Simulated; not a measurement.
ZrZn (Pm-3m)

The calculation used DFT PBEsol, scalar-relativistic, plane waves, PAW.

Settings: cutoff 420 eV, Γ-centred mesh 12×12×12 on the computed 2-atom cell, Gaussian smearing of 0.10 eV; no spin polarisation.

The structure is relaxed at this level of theory with its symmetry kept. Whether it is the stable form of this composition wasn't checked.

```yaml
crystal:
  lattice:
    - [3.29234, 0.00000, 0.00000]
    - [0.00000, 3.29234, 0.00000]
    - [0.00000, 0.00000, 3.29234]
  atoms:
    - { symbol: Zr, position: [0.50000, 0.50000, 0.50000] }
    - { symbol: Zn, position: [0.00000, 0.00000, 0.00000] }
```

Q: Formation energy from the elements' standard states (uncorrected)?

A: -0.302 eV/atom.

Q: Density of states at the Fermi level?

A: 0.19 states/eV per cell (so small that it hangs on the mesh: a semimetal, or crossings between mesh points).

Q: Löwdin character within 0.5 eV of the Fermi level?

A: Zr 4d 78 %, unprojected 17 %.

Q: Bulk modulus?

A: 118 GPa.

Q: Its pressure derivative?

A: 4.2.

Q: Bader charges (e)?

A: Zr (1 in the cell) 0.97, Zn (1 in the cell) -0.97.

Run times: 11 of the runs behind this (inputs of 2 atoms) took 0.83 to 17 s of wall time each (median 2.9 s), on 1 to 4 threads of Arm Neoverse V1 or Intel Xeon Platinum 8488C (Sapphire Rapids), where recorded. Some hosts were shared, so the times are rough. The program was a development build.
